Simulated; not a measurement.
According to DFT-PBEsol with PAW potentials, Ru in the hcp (Mg type) structure (P6_3/mmc) relaxes to a = 2.690 Å, c = 4.251 Å. Ru has 12 nearest neighbours from 2.63 Å (anticuboctahedral).

Electronic character: metallic (no gap). Gap from PBEsol with spin–orbit coupling: none (metallic).

An equation-of-state fit gives a bulk modulus of 3470 kbar. The relaxed-ion elastic constants in GPa are C11 = 629, C12 = 204, C13 = 189, C33 = 707, C44 = 205. The elastic constants imply a Debye temperature near 577 K. The highest mode at Γ lies at 263 cm^-1.

Measured, for comparison: V (Å³/atom) 13.45 [static lattice; 0 K; as given in K. Lejaeghere, V. Van Speybroeck, G. Van Oost et al., Critical reviews in solid state and materials sciences (2013), arXiv:1204.2733] against 13.32; B₀ (GPa) 318 [static lattice; 0 K; as given in Vázquez-Parga, Fernández-Martínez, Viñes, J. Chem. Theory Comput. (2023), doi:10.1021/acs.jctc.3c00612] against 347; C11 (GPa) 563 [temperature not stated; as given in Michael J. Mehl, Dimitrios A. Papaconstantopoulos, Physical review. B, Condensed matter (1996), arXiv:mtrl-th/9602003] against 629. The calculation is for a static lattice.

The PBEsol relaxation kept the symmetry of its start; of distortions, only those at the zone centre were tested. The run is not spin-polarised. As this level gives no gap, shear constants depend on the k-mesh and smearing (Fermi–Dirac, 0.1 eV here). As this level gives no gap, phonon frequencies hold no LO–TO term and depend on the k-mesh and smearing (Fermi–Dirac, 0.1 eV here). Axis ratios of metals converge slowly with the k-mesh, so a and c are less sure than the volume. Spin–orbit coupling is left out wherever it is not named.

Potentials: the earlier of the program's two PAW sets. The files were generated under PBE; for other functionals the program regenerates the frozen cores, and for LDA and PBEsol the local potential too.
